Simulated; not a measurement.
**CH₄S (triplet): correlated methods under varied settings at distance C1–H5 along a hydrogen transfer = 1.703 Å**

Aim: run CH₄S (triplet) at one geometry under a spread of methods and options, and see what each costs and gives.

Computed with an electronic-structure code, Gaussian basis. Level: the settings change from run to run.

5 further runs of the same task are left out: 1 for a mislabelled method, 2 that didn't finish, 2 set aside as unsound or not needed.

## 1. The geometry

The geometry derives from fragments relaxed apart (PBE0/def2-TZVP) and kept rigid, so it is no stationary point. A hydrogen atom is moved between rigid fragments.

6 atoms, charge 0, spin multiplicity 3.

Atoms are counted from 1 here; the program's logs count them from 0.

Bond lengths: C1–H2 1.090 Å, C1–H3 1.090 Å, C1–H4 1.090 Å, H5–S6 1.482 Å. Angles: H2–C1–H3 109.5°, H2–C1–H4 109.5°, H3–C1–H4 109.5°.

Geometry (Å):

```xyz
6

C    -2.1357    0.0000    0.0000
H    -2.4990    1.0273    0.0000
H    -2.4990   -0.5137    0.8897
H    -2.4990   -0.5137   -0.8897
H    -0.4327    0.0000    0.0000
S     1.0493    0.0000    0.0000
```

## 2. MP2 on ROHF/6-31G

Input file in.yaml:

```yaml
crystal:
  periodic: [false, false, false]
  atoms:
    - {symbol: C, position_ang: [-2.135745, 0.000000, 0.000000]}
    - {symbol: H, position_ang: [-2.498951, 1.027301, 0.000000]}
    - {symbol: H, position_ang: [-2.498951, -0.513650, 0.889668]}
    - {symbol: H, position_ang: [-2.498951, -0.513650, -0.889669]}
    - {symbol: H, position_ang: [-0.432745, 0.000000, 0.000000]}
    - {symbol: S, position_ang: [1.049255, 0.000000, 0.000000]}
basis:
  gaussian: {orbitals: 6-31G}
magnetization: {spin_polarized: false, initial_magnetization: 2}
correlation: {method: mp2, electrons: outside_noble_gas}
```

Command:

```sh
dft run in.yaml --threads 1 --pin off --events-out ev --progress --plain --max-ram 2393MiB
```

What it wrote:

```text
Functional definition: HF
  name "HF"
  cite "Fock, Z. Phys. 61, 126 (1930) doi:10.1007/BF01340294"
  parent pbe
  exchange = exact_x
  correlation = 0
395 factors; integrals over basis functions are off by at most 2.6e-4 eV
mean field evaluation 1: about -11905.9674 eV, gradient 1.2e1 eV
mean field evaluation 2: about -11905.9644 eV, gradient 1.2e1 eV
mean field evaluation 4: about -11906.7061 eV, gradient 1.9e0 eV
mean field evaluation 8: about -11906.7393 eV, gradient 2.3e-2 eV
mean field evaluation 16: about -11904.6931 eV, gradient 2.7e0 eV
mean field evaluation 32: about -11906.7351 eV, gradient 1.0e0 eV
mean field evaluation 64: about -11904.6923 eV, gradient 2.7e0 eV
mean field -11906.73925530 eV, -437.5645969546 hartree, gradient 8.7e-7 eV, S^2 2.000000; 6 other end points of the search recorded, 0 dependent functions left out
mean field evaluation 96: about -11906.9481 eV, gradient 8.3e-1 eV
6 core orbitals not correlated: weight in the atoms' cores, before any rotation towards them, 1.000 or more for the frozen orbitals, at most 0.000 for the correlated occupied ones
reference -11906.73925530 eV, -437.5645969546 hartree; 8, 6 occupied and 16, 18 virtual orbitals, 395 factors
second order -3.35813315 eV of doubles, -0.07841502 eV of singles
Total energy: -11910.17580347 eV, -437.6908877703 hartree
```

Run time: 0.6 s. Hardware: 1 thread of Arm Neoverse V2, shared host.

## 3. CCSD(T)/def2-SVP

in.yaml, as its differences from that of step 2:

```diff
@@ -10,4 +10,5 @@
 basis:
-  gaussian: {orbitals: 6-31G}
-magnetization: {spin_polarized: false, initial_magnetization: 2}
-correlation: {method: mp2, electrons: outside_noble_gas}
+  gaussian: {orbitals: def2-SVP}
+magnetization: {spin_polarized: true, initial_magnetization: 2}
+hamiltonian: {xc: {name: PBE0}}
+correlation: {method: ccsd_t, electrons: valence}
```

Launched as before.

What it wrote (excerpt; [...] marks lines left out):

```text
Functional definition: PBE0
  name "PBE0"
  cite "Adamo & Barone, J. Chem. Phys. 110, 6158 (1999) doi:10.1063/1.478522"
  cite "Perdew, Burke & Ernzerhof, Phys. Rev. Lett. 77, 3865 (1996) doi:10.1103/PhysRevLett.77.3865"
  parent pbe
[...]
517 factors; integrals over basis functions are off by at most 1.5e-3 eV
[...]
mean field -11924.63637172 eV, -438.2223038518 hartree, gradient 3.6e-11 eV, S^2 2.011754; 4 other end points of the search recorded, 0 dependent functions left out
6 core orbitals not correlated: weight in the atoms' cores, before any rotation towards them, 1.000 or more for the frozen orbitals, at most 0.000 for the correlated occupied ones
reference -11903.86769643 eV, -437.4590691125 hartree; 8, 6 occupied and 38, 40 virtual orbitals, 517 factors
second order -6.99547626 eV of doubles, -0.17037353 eV of singles
cycle   1  -7.83839852 eV  change   -6.8e-1 eV  update   6.0e-2
[...]
cycle  10  -8.11401281 eV  change   -1.0e-7 eV  update   1.1e-5
perturbative correction -0.18844377 eV, -0.0069251810 hartree
Total energy: -11912.17015301 eV, -437.7641787642 hartree
```

It took 12 s on 1 thread of Arm Neoverse V2, shared host.

From the report: ⟨S²⟩ of the determinant 2.012 (pure triplet: 2.00); correlation -8.3025 eV; T1 0.009; largest double amplitude 0.07. The orbitals are Kohn-Sham ones, so correlation energy and T1 don't compare with those on Hartree-Fock orbitals.

## 4. HF/def2-mTZVP

in.yaml, as its differences from that of step 3:

```diff
@@ -10,5 +10,6 @@
 basis:
-  gaussian: {orbitals: def2-SVP}
-magnetization: {spin_polarized: true, initial_magnetization: 2}
-hamiltonian: {xc: {name: PBE0}}
-correlation: {method: ccsd_t, electrons: valence}
+  gaussian: {orbitals: def2-mTZVP}
+magnetization: {spin_polarized: false, initial_magnetization: 2}
+hamiltonian: {xc: hf}
+scf: {lower_state_search: off}
+output: {orbitals: {seedname: orbitals}}
```

Launched as before.

What it wrote:

```text
Functional definition: HF
  name "HF"
  cite "Fock, Z. Phys. 61, 126 (1930) doi:10.1007/BF01340294"
  parent pbe
  exchange = exact_x
  correlation = 0
these checks for a lower state are left out or cut short: stability, starts, cluster_reference, orbital_swaps, neighbouring_geometries, increment
513 factors; integrals over basis functions are off by at most 1.1e-3 eV
mean field evaluation 1: about -11907.0384 eV, gradient 1.7e1 eV
mean field evaluation 2: about -11907.0391 eV, gradient 1.7e1 eV
mean field evaluation 4: about -11908.3149 eV, gradient 2.4e0 eV
mean field evaluation 8: about -11908.3868 eV, gradient 6.0e-2 eV
mean field -11908.38684597 eV, -437.6251447948 hartree, gradient 4.0e-6 eV, S^2 2.000000; 0 other end points of the search recorded, 0 dependent functions left out
reference -11908.38684597 eV, -437.6251447948 hartree; 14, 12 occupied and 39, 41 virtual orbitals, 513 factors
Total energy: -11908.38684597 eV, -437.6251447948 hartree
Checks for a lower state left out: stability, starts, cluster_reference, orbital_swaps, neighbouring_geometries, increment
```

Run time: 0.21 s. Hardware: 1 thread of Arm Neoverse V2, shared host.

## 5. CCSD on UHF/STO-3G

in.yaml, as its differences from that of step 4:

```diff
@@ -10,6 +10,5 @@
 basis:
-  gaussian: {orbitals: def2-mTZVP}
-magnetization: {spin_polarized: false, initial_magnetization: 2}
-hamiltonian: {xc: hf}
-scf: {lower_state_search: off}
-output: {orbitals: {seedname: orbitals}}
+  gaussian: {orbitals: STO-3G}
+magnetization: {spin_polarized: true, initial_magnetization: 2}
+correlation: {method: ccsd, electrons: outside_noble_gas}
+accuracy: high
```

The command is unchanged.

What it wrote (excerpt; [...] marks lines left out):

```text
Functional definition: HF
  name "HF"
  cite "Fock, Z. Phys. 61, 126 (1930) doi:10.1007/BF01340294"
  parent pbe
[...]
287 factors; integrals over basis functions are off by at most 6.4e-8 eV
[...]
mean field -11776.29270664 eV, -432.7707747112 hartree, gradient 2.4e-8 eV, S^2 2.058522; 6 other end points of the search recorded, 0 dependent functions left out
determinant -11776.29270664 eV, -432.7707747112 hartree, with singles and doubles -11778.68940501 eV, -432.8588517518 hartree
determinant -11774.01030156 eV, -432.6868978715 hartree, with singles and doubles -11776.60043011 eV, -432.7820833400 hartree
6 core orbitals not correlated: weight in the atoms' cores, before any rotation towards them, 1.000 or more for the frozen orbitals, at most 0.000 for the correlated occupied ones
reference -11776.29270664 eV, -432.7707747112 hartree; 8, 6 occupied and 4, 6 virtual orbitals, 287 factors
second order -1.58991307 eV of doubles, -0.00000000 eV of singles
cycle   1  -2.39658150 eV  change    1.2e-4 eV  update   7.3e-4
[...]
cycle  18  -2.39713154 eV  change   7.2e-10 eV  update  2.2e-10
Total energy: -11778.68983818 eV, -432.8588676704 hartree
```

Wall time 0.42 s (1 thread of Arm Neoverse V2, shared host).

From the report: ⟨S²⟩ of the determinant 2.059 (pure triplet: 2.00); correlation -2.3971 eV; T1 0.011; largest double amplitude 0.12.

## 6. NEVPT4(SD)(10,6)/6-31G

in.yaml, as its differences from that of step 5:

```diff
@@ -10,5 +10,5 @@
 basis:
-  gaussian: {orbitals: STO-3G}
-magnetization: {spin_polarized: true, initial_magnetization: 2}
-correlation: {method: ccsd, electrons: outside_noble_gas}
+  gaussian: {orbitals: 6-31G}
+magnetization: {spin_polarized: false, initial_magnetization: 2}
+correlation: {method: fic_nevpt4_sd, electrons: valence, active_space: {window: {electrons: 10, orbitals: 6}}}
 accuracy: high
```

The command is unchanged.

What it wrote (excerpt; [...] marks lines left out):

```text
Functional definition: HF
  name "HF"
  cite "Fock, Z. Phys. 61, 126 (1930) doi:10.1007/BF01340294"
  parent pbe
[...]
690 factors; integrals over basis functions are off by at most 3.8e-9 eV
[...]
mean field -11906.73934043 eV, -437.5646000831 hartree, gradient 3.1e-8 eV, S^2 2.000000; 6 other end points of the search recorded, 0 dependent functions left out
reference -11906.73934043 eV, -437.5646000831 hartree; 14, 12 occupied and 16, 18 virtual orbitals, 690 factors
state -11906.73969399 eV, -437.5646130763 hartree
state -11906.73969399 eV, -437.5646130763 hartree; corrected -11910.84208760 eV, -437.7153732604 hartree
WARN: 4 active orbitals are nearly empty or full. The corrections depend on them more than the energy does, and are more stable in an active space without them
Total energy: -11910.84208760 eV, -437.7153732604 hartree
```

Wall time 2.2 s (1 thread of Arm Neoverse V2, shared host).

From the report: 20 determinants; active occupations 2.00, 2.00, 2.00, 2.00, 1.00, 1.00. The report marks this result as in doubt.

## 7. BCCD(T) on ROHF/cc-pVDZ

in.yaml, as its differences from that of step 6:

```diff
@@ -10,5 +10,5 @@
 basis:
-  gaussian: {orbitals: 6-31G}
+  gaussian: {orbitals: cc-pVDZ}
 magnetization: {spin_polarized: false, initial_magnetization: 2}
-correlation: {method: fic_nevpt4_sd, electrons: valence, active_space: {window: {electrons: 10, orbitals: 6}}}
-accuracy: high
+correlation: {method: bccd_t, electrons: outside_noble_gas}
+scf: {lower_state_search: off}
```

Same command.

What it wrote (excerpt; [...] marks lines left out):

```text
Functional definition: HF
  name "HF"
  cite "Fock, Z. Phys. 61, 126 (1930) doi:10.1007/BF01340294"
  parent pbe
[...]
500 factors; integrals over basis functions are off by at most 1.2e-3 eV
[...]
mean field -11908.25664400 eV, -437.6203599608 hartree, gradient 1.6e-6 eV, S^2 2.000000; 0 other end points of the search recorded, 0 dependent functions left out
6 core orbitals not correlated: weight in the atoms' cores, before any rotation towards them, 1.000 or more for the frozen orbitals, at most 0.000 for the correlated occupied ones
reference -11908.25664400 eV, -437.6203599608 hartree; 8, 6 occupied and 38, 40 virtual orbitals, 500 factors
second order -6.92332587 eV of doubles, -0.14838407 eV of singles
cycle   1  -7.95535813 eV  change   -8.8e-1 eV  update   6.7e-2
[...]
cycle  10  -8.24742025 eV  change    9.2e-7 eV  update   1.4e-5
perturbative correction -0.18192591 eV, -0.0066856541 hartree
Total energy: -11916.68599017 eV, -437.9301327187 hartree
Checks for a lower state left out: stability, starts, cluster_reference, orbital_swaps, neighbouring_geometries, increment
```

Run time: 1.4 s. Hardware: 1 thread of Arm Neoverse V2, shared host.

From the report: correlation -8.4293 eV; largest double amplitude 0.07.

## 8. CISD/cc-pVDZ

in.yaml, as its differences from that of step 7:

```diff
@@ -12,3 +12,4 @@
 magnetization: {spin_polarized: false, initial_magnetization: 2}
-correlation: {method: bccd_t, electrons: outside_noble_gas}
+correlation: {active_space: {ras: {orbitals: [6, 2, 38], electrons: 14, max_holes: 2, max_particles: 2}, fixed_orbitals: true}}
 scf: {lower_state_search: off}
+output: {forces: true}
```

Launched as before.

What it wrote (excerpt; [...] marks lines left out):

```text
Functional definition: HF
  name "HF"
  cite "Fock, Z. Phys. 61, 126 (1930) doi:10.1007/BF01340294"
  parent pbe
[...]
500 factors; integrals over basis functions are off by at most 1.2e-3 eV
[...]
mean field -11908.25664400 eV, -437.6203599608 hartree, gradient 1.6e-6 eV, S^2 2.000000; 0 other end points of the search recorded, 0 dependent functions left out
reference -11908.25664400 eV, -437.6203599608 hartree; 14, 12 occupied and 38, 40 virtual orbitals, 500 factors
state -11915.75402315 eV, -437.8958835628 hartree
[...]
Total energy: -11915.75402315 eV, -437.8958835628 hartree
Atom 0 at    -2.135745     0.000000     0.000000 Å, force    -1.434164    -0.021044    -0.000000 eV/Å
Atom 1 at    -2.498951     1.027301     0.000000 Å, force     0.566110     0.558161    -0.000000 eV/Å
Atom 2 at    -2.498951    -0.513650     0.889668 Å, force     0.567454    -0.269510     0.484200 eV/Å
Atom 3 at    -2.498951    -0.513650    -0.889669 Å, force     0.567454    -0.269510    -0.484200 eV/Å
Atom 4 at    -0.432745     0.000000     0.000000 Å, force     0.849957     0.000327    -0.000000 eV/Å
Atom 5 at     1.049255     0.000000     0.000000 Å, force    -1.116811     0.001575     0.000000 eV/Å
Dipole moment:    -0.443318    -0.000101     0.000000 e Å
Checks for a lower state left out: starts, cluster_reference, orbital_swaps, neighbouring_geometries, increment
```

It took 6 s on 1 thread of Arm Neoverse V2, shared host.

From the report: 226,818 determinants.

## 9. The runs in one table

Where basis and cores are those of an earlier UCCSDT(Q)/cc-pVDZ run (-11916.7233 eV), and the state is the same kind, the miss against it is given. † marks a result that the program doubts.

```tsv
level	correlated	functions	energy (eV)	from UCCSDT(Q) (meV)	time
MP2 on ROHF/6-31G	outside noble gas	30	-11910.1758		0.6 s
CCSD(T)/def2-SVP (on PBE0 orbitals)	valence	52	-11912.1702		12 s
HF/def2-mTZVP		53	-11908.3868		0.21 s
CCSD on UHF/STO-3G	outside noble gas	18	-11778.6898		0.42 s
NEVPT4(SD)(10,6)/6-31G †	valence	30	-11910.8421		2.2 s
BCCD(T) on ROHF/cc-pVDZ	outside noble gas	52	-11916.6860	37.3	1.4 s
CISD/cc-pVDZ	outside noble gas	52	-11915.7540	969.3	6 s
```

## 10. What came out

| quantity | value |
| --- | --- |
| runs | 7 |
| quickest | HF/def2-mTZVP, 0.21 s |
| slowest | CCSD(T)/def2-SVP (on PBE0 orbitals), 12 s |

Total energies in different bases, with other cores or another treatment of relativity can't be set against each other. CCSD(T)/def2-SVP (on PBE0 orbitals) took 57 times as long as HF/def2-mTZVP; the jobs differ in more than the method. Among the correlated runs with a miss given, it spans +37 to +969 meV.
